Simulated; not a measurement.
# B₂H (quartet): one geometry, many settings at scale of all distances = 2.038

What do other methods and options give for B₂H (quartet) at this geometry, and how long do they take?

The runs use an electronic-structure code, Gaussian basis; the settings change from run to run.

14 further runs of the same task are left out: 14 that didn't finish.

## 1. The geometry

The geometry derives from a PBE0/def2-TZVP stationary point (not a proven minimum). All distances are scaled together.

3 atoms, charge 0, spin multiplicity 4.

Atoms are counted from 1 here; the program's logs count them from 0.

No contacts short enough for the rule that draws bonds.

## 2. CCSD on UHF/def2-SVP

in.yaml reads:

```yaml
crystal:
  periodic: [false, false, false]
  atoms:
    - {symbol: B, position_ang: [0.000000, 0.000000, 0.232454]}
    - {symbol: B, position_ang: [0.000000, 0.000000, -2.866176]}
    - {symbol: H, position_ang: [0.000000, 0.000000, 2.633722]}
basis:
  gaussian: {orbitals: def2-SVP}
magnetization: {spin_polarized: true, initial_magnetization: 3}
hamiltonian: {pseudopotentials: {relativity: none}}
correlation: {method: ccsd, electrons: outside_noble_gas}
```

On the command line:

```sh
$ dft run in.yaml --threads 1 --pin off --events-out ev --progress --plain --max-ram 2393MiB
```

Log:

```text
Functional definition: HF
  name "HF"
  cite "Fock, Z. Phys. 61, 126 (1930) doi:10.1007/BF01340294"
  parent pbe
  exchange = exact_x
  correlation = 0
339 factors; integrals over basis functions are off by at most 6.6e-4 eV
mean field evaluation 1: about -1344.8468 eV, gradient 5.6e0 eV
mean field evaluation 2: about -1344.8491 eV, gradient 5.6e0 eV
mean field evaluation 4: about -1345.8395 eV, gradient 2.6e0 eV
mean field evaluation 8: about -1345.4450 eV, gradient 6.1e-1 eV
mean field evaluation 16: about -1346.9580 eV, gradient 2.5e-4 eV
mean field evaluation 32: about -1345.4574 eV, gradient 4.4e-3 eV
mean field evaluation 64: about -1346.8946 eV, gradient 1.5e0 eV
mean field evaluation 96: about -1346.8929 eV, gradient 3.9e-6 eV
mean field evaluation 128: about -1346.9047 eV, gradient 3.6e-1 eV
mean field evaluation 160: about -1346.9672 eV, gradient 5.5e-2 eV
mean field evaluation 192: about -1346.8929 eV, gradient 3.6e-5 eV
mean field evaluation 224: about -1346.8742 eV, gradient 6.9e-1 eV
mean field evaluation 256: about -1346.9580 eV, gradient 6.5e-4 eV
mean field evaluation 288: about -1346.8920 eV, gradient 2.0e-1 eV
mean field evaluation 320: about -1346.9577 eV, gradient 4.8e-2 eV
mean field evaluation 352: about -1345.7937 eV, gradient 1.2e0 eV
mean field evaluation 384: about -1344.7974 eV, gradient 8.0e-4 eV
mean field evaluation 416: about -1346.8929 eV, gradient 5.3e-4 eV
mean field evaluation 448: about -1344.8667 eV, gradient 2.9e-1 eV
mean field evaluation 480: about -1344.5509 eV, gradient 4.0e0 eV
mean field evaluation 512: about -1343.9735 eV, gradient 1.1e-2 eV
mean field evaluation 544: about -1343.0870 eV, gradient 1.8e-1 eV
mean field evaluation 576: about -1345.0073 eV, gradient 1.8e-3 eV
mean field evaluation 608: about -1342.6432 eV, gradient 1.0e-2 eV
mean field evaluation 640: about -1346.8926 eV, gradient 6.4e-2 eV
mean field evaluation 672: about -1346.8929 eV, gradient 1.4e-3 eV
mean field evaluation 704: about -1345.0125 eV, gradient 3.5e0 eV
mean field evaluation 736: about -1344.5535 eV, gradient 1.7e-3 eV
mean field evaluation 768: about -1343.9741 eV, gradient 2.6e-1 eV
mean field evaluation 800: about -1342.6432 eV, gradient 4.2e-3 eV
mean field evaluation 832: about -1345.8345 eV, gradient 1.5e-2 eV
mean field evaluation 864: about -1345.4574 eV, gradient 3.9e-2 eV
mean field evaluation 896: about -1344.5532 eV, gradient 1.2e-1 eV
mean field evaluation 928: about -1343.9732 eV, gradient 7.2e-2 eV
mean field evaluation 960: about -1346.5267 eV, gradient 3.1e-6 eV
mean field evaluation 992: about -1346.5078 eV, gradient 4.3e0 eV
mean field evaluation 1024: about -1346.8453 eV, gradient 1.8e0 eV
mean field evaluation 1056: about -1346.9643 eV, gradient 2.0e-1 eV
mean field evaluation 1088: about -1346.9580 eV, gradient 7.0e-3 eV
mean field evaluation 1120: about -1341.8123 eV, gradient 1.1e1 eV
mean field -1346.96977787 eV, -49.5002263276 hartree, gradient 9.8e-6 eV, S^2 3.834913; 26 other end points of the search recorded, 0 dependent functions left out
determinant -1346.96977787 eV, -49.5002263276 hartree, with singles and doubles -1350.12962997 eV, -49.6163487506 hartree
determinant -1346.95802302 eV, -49.4997943451 hartree, with singles and doubles -1350.17473556 eV, -49.6180063505 hartree
determinant -1346.89288865 eV, -49.4974007009 hartree, with singles and doubles -1350.04396587 eV, -49.6132006532 hartree
determinant -1346.52667147 eV, -49.4839424681 hartree, with singles and doubles -1349.77023129 eV, -49.6031410929 hartree
determinant -1345.83453956 eV, -49.4585070893 hartree, with singles and doubles -1349.05793891 eV, -49.5769648306 hartree
determinant -1345.45739881 eV, -49.4446474226 hartree, with singles and doubles -1349.71000146 eV, -49.6009276872 hartree
determinant -1345.00726282 eV, -49.4281052301 hartree, with singles and doubles -1346.94478641 eV, -49.4993079088 hartree
determinant -1344.87984488 eV, -49.4234227069 hartree, with singles and doubles -1349.52597287 eV, -49.5941647615 hartree
determinant -1344.79735545 eV, -49.4203912765 hartree, with singles and doubles -1346.77512492 eV, -49.4930729639 hartree
determinant -1344.55345050 eV, -49.4114279349 hartree, with singles and doubles -1349.04124941 eV, -49.5763515027 hartree
determinant -1343.97350288 eV, -49.3901152528 hartree, with singles and doubles -1348.62277483 eV, -49.5609728456 hartree
determinant -1346.96977787 eV, -49.5002263276 hartree, with singles and doubles -1350.13286881 eV, -49.6164677759 hartree
determinant -1346.95802302 eV, -49.4997943451 hartree, with singles and doubles -1350.17767484 eV, -49.6181143671 hartree
determinant -1346.89288865 eV, -49.4974007009 hartree, with singles and doubles -1350.04728308 eV, -49.6133225584 hartree
determinant -1346.52667147 eV, -49.4839424681 hartree, with singles and doubles -1349.78368523 eV, -49.6036355160 hartree
determinant -1345.45739881 eV, -49.4446474226 hartree, with singles and doubles -1350.00577082 eV, -49.6117970110 hartree
2 core orbitals not correlated: weight in the atoms' cores, before any rotation towards them, 1.000 or more for the frozen orbitals, at most 0.000 for the correlated occupied ones
reference -1346.95802302 eV, -49.4997943451 hartree; 5, 2 occupied and 26, 29 virtual orbitals, 339 factors
second order -2.04342018 eV of doubles, -0.00000000 eV of singles
cycle   1  -3.21965130 eV  change    5.2e-7 eV  update   3.1e-6
Total energy: -1350.17767432 eV, -49.6181143479 hartree
```

Wall time 3.3 s (1 thread of Arm Neoverse V2, shared host).

From the report: ⟨S²⟩ of the determinant 3.775 (pure quartet: 3.75); correlation -3.2197 eV; T1 0.026; largest double amplitude 0.09.

## 3. MP2 on UHF/6-31++G**

in.yaml reads:

```yaml
crystal:
  periodic: [false, false, false]
  atoms:
    - {symbol: B, position_ang: [0.000000, 0.000000, 0.232454]}
    - {symbol: B, position_ang: [0.000000, 0.000000, -2.866176]}
    - {symbol: H, position_ang: [0.000000, 0.000000, 2.633722]}
basis:
  gaussian: {orbitals: "6-31++G**"}
magnetization: {spin_polarized: true, initial_magnetization: 3}
correlation: {method: mp2, electrons: valence}
accuracy: high
scf: {lower_state_search: light}
output: {forces: true}
```

The command is unchanged.

Log:

```text
Functional definition: HF
  name "HF"
  cite "Fock, Z. Phys. 61, 126 (1930) doi:10.1007/BF01340294"
  parent pbe
  exchange = exact_x
  correlation = 0
782 factors; integrals over basis functions are off by at most 3.3e-9 eV
mean field evaluation 1: about -1346.2772 eV, gradient 5.8e0 eV
mean field evaluation 2: about -1346.2803 eV, gradient 5.8e0 eV
mean field evaluation 4: about -1347.3353 eV, gradient 2.5e0 eV
mean field evaluation 8: about -1348.2964 eV, gradient 1.1e0 eV
mean field evaluation 16: about -1348.3467 eV, gradient 2.7e-8 eV
mean field evaluation 32: about -1348.2023 eV, gradient 1.5e0 eV
mean field evaluation 64: about -1348.2739 eV, gradient 3.6e-1 eV
mean field evaluation 96: about -1348.3451 eV, gradient 5.5e-2 eV
mean field evaluation 128: about -1346.4517 eV, gradient 5.3e0 eV
mean field evaluation 160: about -1348.2608 eV, gradient 1.4e-3 eV
mean field -1348.34665135 eV, -49.5508254951 hartree, gradient 2.6e-8 eV, S^2 3.767501; 17 other end points of the search recorded, 0 dependent functions left out
2 core orbitals not correlated: weight in the atoms' cores, before any rotation towards them, 1.000 or more for the frozen orbitals, at most 0.000 for the correlated occupied ones
reference -1348.34665135 eV, -49.5508254951 hartree; 5, 2 occupied and 37, 40 virtual orbitals, 782 factors
second order -2.10164042 eV of doubles, -0.00000000 eV of singles
the calculation of the forces begins
mean field evaluation 192: about -1348.3449 eV, gradient 5.3e-2 eV
Total energy: -1350.44829177 eV, -49.6280593560 hartree
Atom 0 at     0.000000     0.000000     0.232454 Å, force     0.000000    -0.000000    -0.270504 eV/Å
Atom 1 at     0.000000     0.000000    -2.866176 Å, force     0.000000     0.000000     0.160042 eV/Å
Atom 2 at     0.000000     0.000000     2.633722 Å, force    -0.000000     0.000000     0.110462 eV/Å
Dipole moment:     0.000000    -0.000000    -0.135867 e Å
```

Run time: 1.6 s. Hardware: 1 thread of Arm Neoverse V2, shared host.

From the report: ⟨S²⟩ of the determinant 3.768 (pure quartet: 3.75).

## 4. CISD/6-31G*

in.yaml reads:

```yaml
crystal:
  periodic: [false, false, false]
  atoms:
    - {symbol: B, position_ang: [0.000000, 0.000000, 0.232454]}
    - {symbol: B, position_ang: [0.000000, 0.000000, -2.866176]}
    - {symbol: H, position_ang: [0.000000, 0.000000, 2.633722]}
basis:
  gaussian: {orbitals: "6-31G*"}
magnetization: {spin_polarized: false, initial_magnetization: 3}
correlation: {active_space: {ras: {orbitals: [4, 3, 25], electrons: 11, max_holes: 2, max_particles: 2}, fixed_orbitals: true}}
output: {forces: true}
```

The command is unchanged.

Log:

```text
Functional definition: HF
  name "HF"
  cite "Fock, Z. Phys. 61, 126 (1930) doi:10.1007/BF01340294"
  parent pbe
  exchange = exact_x
  correlation = 0
310 factors; integrals over basis functions are off by at most 7.4e-4 eV
mean field evaluation 1: about -1346.0340 eV, gradient 5.9e0 eV
mean field evaluation 2: about -1346.0351 eV, gradient 5.9e0 eV
mean field evaluation 4: about -1347.0293 eV, gradient 2.7e0 eV
mean field evaluation 8: about -1347.9780 eV, gradient 6.9e-1 eV
mean field evaluation 16: about -1347.9957 eV, gradient 2.1e-6 eV
mean field evaluation 32: about -1347.9518 eV, gradient 7.3e-2 eV
mean field evaluation 64: about -1347.9957 eV, gradient 1.7e-2 eV
mean field evaluation 96: about -1347.9949 eV, gradient 3.4e-1 eV
mean field evaluation 128: about -1347.8764 eV, gradient 5.8e-1 eV
mean field evaluation 160: about -1347.8645 eV, gradient 9.1e-1 eV
mean field evaluation 192: about -1347.9957 eV, gradient 1.0e-3 eV
mean field -1347.99567546 eV, -49.5379273690 hartree, gradient 2.1e-6 eV, S^2 3.750000; 18 other end points of the search recorded, 0 dependent functions left out
reference -1347.99567546 eV, -49.5379273690 hartree; 7, 4 occupied and 25, 28 virtual orbitals, 310 factors
state -1351.32281569 eV, -49.6601975171 hartree
the calculation of the forces begins
Total energy: -1351.32281569 eV, -49.6601975171 hartree
Atom 0 at     0.000000     0.000000     0.232454 Å, force     0.000000    -0.000000    -0.234445 eV/Å
Atom 1 at     0.000000     0.000000    -2.866176 Å, force    -0.000000     0.000000     0.177454 eV/Å
Atom 2 at     0.000000     0.000000     2.633722 Å, force     0.000000     0.000000     0.056992 eV/Å
Dipole moment:    -0.000000     0.000000    -0.149343 e Å
```

Run time: 3.4 s. Hardware: 1 thread of Arm Neoverse V2, shared host.

From the report: 38,586 determinants.

## 5. CCSDT(Q)/6-31G*

in.yaml reads:

```yaml
crystal:
  periodic: [false, false, false]
  atoms:
    - {symbol: B, position_ang: [0.000000, 0.000000, 0.232454]}
    - {symbol: B, position_ang: [0.000000, 0.000000, -2.866176]}
    - {symbol: H, position_ang: [0.000000, 0.000000, 2.633722]}
basis:
  gaussian: {orbitals: "6-31G*"}
magnetization: {spin_polarized: true, initial_magnetization: 3}
hamiltonian: {xc: {name: B3LYP}}
correlation: {method: ccsdt_q, electrons: outside_noble_gas}
```

Same command.

Log:

```text
Functional definition: B3LYP
  name "B3LYP"
  cite "Stephens, Devlin, Chabalowski & Frisch, J. Phys. Chem. 98, 11623 (1994) doi:10.1021/j100096a001"
  cite "Becke, Phys. Rev. A 38, 3098 (1988) doi:10.1103/PhysRevA.38.3098"
  cite "Lee, Yang & Parr, Phys. Rev. B 37, 785 (1988) doi:10.1103/PhysRevB.37.785"
  cite "Vosko, Wilk & Nusair, Can. J. Phys. 58, 1200 (1980) doi:10.1139/p80-159"
  parameter a0 = 0.2
  parameter ax = 0.72
  parameter ac = 0.81
  exchange = (1 - a0 - ax)*slater_x + ax*b88_x + a0*exact_x
  correlation = (1 - ac)*vwn_rpa_c + ac*lyp_c
519 factors; integrals over basis functions are off by at most 1.4e-7 eV
mean field evaluation 1: about -1355.4267 eV, gradient 3.7e0 eV
mean field evaluation 2: about -1355.4264 eV, gradient 3.7e0 eV
mean field evaluation 4: about -1355.6601 eV, gradient 1.1e0 eV
mean field evaluation 8: about -1355.7897 eV, gradient 6.8e-2 eV
mean field evaluation 16: about -1355.7889 eV, gradient 7.2e-5 eV
mean field evaluation 32: about -1355.6456 eV, gradient 2.0e0 eV
mean field evaluation 64: about -1354.9958 eV, gradient 5.4e0 eV
mean field evaluation 96: about -1355.7788 eV, gradient 1.2e-1 eV
mean field -1355.78890963 eV, -49.8243234422 hartree, gradient 2.7e-6 eV, S^2 3.754278; 9 other end points of the search recorded, 0 dependent functions left out
2 core orbitals not correlated: weight in the atoms' cores, before any rotation towards them, 1.000 or more for the frozen orbitals, at most 0.000 for the correlated occupied ones
reference -1347.49140403 eV, -49.5193957357 hartree; 5, 2 occupied and 25, 28 virtual orbitals, 519 factors
second order -2.37701690 eV of doubles, -0.30149621 eV of singles
cycle   1  -3.24894906 eV  change   -5.6e-1 eV  update   9.3e-2
cycle   2  -3.67372696 eV  change   -4.2e-1 eV  update   5.4e-2
cycle   3  -3.85652346 eV  change   -1.8e-1 eV  update   2.7e-2
cycle   4  -3.85381408 eV  change    2.7e-3 eV  update   9.9e-3
cycle   5  -3.86401545 eV  change   -1.0e-2 eV  update   7.9e-3
cycle   6  -3.87039556 eV  change   -6.4e-3 eV  update   6.8e-3
cycle   7  -3.87179172 eV  change   -1.4e-3 eV  update   6.3e-3
cycle   8  -3.87622876 eV  change   -4.4e-3 eV  update   5.7e-3
cycle   9  -3.88595074 eV  change   -9.7e-3 eV  update   4.4e-3
cycle  10  -3.88642983 eV  change   -4.8e-4 eV  update   3.2e-3
cycle  11  -3.88864180 eV  change   -2.2e-3 eV  update   2.5e-3
cycle  12  -3.88926462 eV  change   -6.2e-4 eV  update   1.8e-3
cycle  13  -3.89117489 eV  change   -1.9e-3 eV  update   1.1e-3
cycle  14  -3.89200626 eV  change   -8.3e-4 eV  update   5.4e-4
cycle  15  -3.89228137 eV  change   -2.8e-4 eV  update   3.1e-4
cycle  16  -3.89218170 eV  change    1.0e-4 eV  update   2.1e-4
cycle  17  -3.89202978 eV  change    1.5e-4 eV  update   1.3e-4
cycle  18  -3.89195832 eV  change    7.1e-5 eV  update   8.9e-5
cycle  19  -3.89194717 eV  change    1.1e-5 eV  update   6.6e-5
cycle  20  -3.89200180 eV  change   -5.5e-5 eV  update   5.3e-5
cycle  21  -3.89205939 eV  change   -5.8e-5 eV  update   4.3e-5
cycle  22  -3.89209526 eV  change   -3.6e-5 eV  update   3.2e-5
cycle  23  -3.89210295 eV  change   -7.7e-6 eV  update   2.4e-5
cycle  24  -3.89210463 eV  change   -1.7e-6 eV  update   1.6e-5
cycle  25  -3.89210950 eV  change   -4.9e-6 eV  update   1.3e-5
cycle  26  -3.89212596 eV  change   -1.6e-5 eV  update   9.7e-6
cycle  27  -3.89213864 eV  change   -1.3e-5 eV  update   6.5e-6
cycle  28  -3.89214442 eV  change   -5.8e-6 eV  update   4.3e-6
cycle  29  -3.89214455 eV  change   -1.3e-7 eV  update   3.0e-6
cycle  30  -3.89214302 eV  change    1.5e-6 eV  update   2.3e-6
cycle  31  -3.89214157 eV  change    1.5e-6 eV  update   1.6e-6
cycle  32  -3.89214103 eV  change    5.4e-7 eV  update   1.1e-6
cycle  33  -3.89214146 eV  change   -4.2e-7 eV  update   7.7e-7
cycle  34  -3.89214200 eV  change   -5.4e-7 eV  update   5.3e-7
cycle  35  -3.89214229 eV  change   -3.0e-7 eV  update   3.6e-7
perturbative correction -0.00808714 eV, -0.0002971969 hartree
Total energy: -1351.39163346 eV, -49.6627265237 hartree
```

It took 7 s on 1 thread of Arm Neoverse V2, shared host.

From the report: ⟨S²⟩ of the determinant 3.754 (pure quartet: 3.75); correlation -3.9002 eV; T1 0.028; largest double amplitude 0.26. The orbitals are Kohn-Sham ones, so correlation energy and T1 don't compare with those on Hartree-Fock orbitals.

## 6. CISD/def2-TZVP

in.yaml reads:

```yaml
crystal:
  periodic: [false, false, false]
  atoms:
    - {symbol: B, position_ang: [0.000000, 0.000000, 0.232454]}
    - {symbol: B, position_ang: [0.000000, 0.000000, -2.866176]}
    - {symbol: H, position_ang: [0.000000, 0.000000, 2.633722]}
basis:
  gaussian: {orbitals: def2-TZVP}
magnetization: {spin_polarized: false, initial_magnetization: 3}
correlation: {active_space: {ras: {orbitals: [4, 3, 61], electrons: 11, max_holes: 2, max_particles: 2}, fixed_orbitals: true}}
```

Same command.

Log:

```text
Functional definition: HF
  name "HF"
  cite "Fock, Z. Phys. 61, 126 (1930) doi:10.1007/BF01340294"
  parent pbe
  exchange = exact_x
  correlation = 0
430 factors; integrals over basis functions are off by at most 1.4e-3 eV
mean field evaluation 1: about -1345.7283 eV, gradient 5.7e0 eV
mean field evaluation 2: about -1345.7289 eV, gradient 5.7e0 eV
mean field evaluation 4: about -1346.5650 eV, gradient 1.1e0 eV
mean field evaluation 8: about -1346.5786 eV, gradient 7.9e-2 eV
mean field evaluation 16: about -1347.4324 eV, gradient 3.0e0 eV
mean field evaluation 32: about -1348.4758 eV, gradient 1.6e-1 eV
mean field evaluation 64: about -1348.4834 eV, gradient 1.7e-1 eV
mean field evaluation 96: about -1348.4482 eV, gradient 1.4e-1 eV
mean field evaluation 128: about -1348.4610 eV, gradient 1.9e-1 eV
mean field evaluation 160: about -1348.4474 eV, gradient 4.6e-1 eV
mean field evaluation 192: about -1348.3662 eV, gradient 1.2e-2 eV
mean field evaluation 224: about -1346.9303 eV, gradient 2.2e0 eV
mean field -1348.48359539 eV, -49.5558580955 hartree, gradient 1.4e-6 eV, S^2 3.750000; 18 other end points of the search recorded, 0 dependent functions left out
reference -1348.48359539 eV, -49.5558580955 hartree; 7, 4 occupied and 61, 64 virtual orbitals, 430 factors
state -1352.90068669 eV, -49.7181832069 hartree
Total energy: -1352.90068669 eV, -49.7181832069 hartree
```

It took 21 s on 1 thread of Arm Neoverse V2, shared host.

From the report: 220,683 determinants.

## 7. All runs side by side

| level | correlated | functions | energy (eV) | time |
| --- | --- | --- | --- | --- |
| CCSD on UHF/def2-SVP | outside noble gas | 33 | -1350.1777 | 3.3 s |
| MP2 on UHF/6-31++G** | valence | 44 | -1350.4483 | 1.6 s |
| CISD/6-31G* | all | 32 | -1351.3228 | 3.4 s |
| CCSDT(Q)/6-31G* (on B3LYP orbitals) | outside noble gas | 32 | -1351.3916 | 7 s |
| CISD/def2-TZVP | all | 68 | -1352.9007 | 21 s |

## 8. Results

| quantity | value |
| --- | --- |
| runs | 5 |
| quickest | MP2 on UHF/6-31++G**, 1.6 s |
| slowest | CISD/def2-TZVP, 21 s |

What this shows: Total energies in different bases, with other cores or another treatment of relativity can't be set against each other. CISD/def2-TZVP took 13 times as long as MP2 on UHF/6-31++G**; the jobs differ in more than the method.
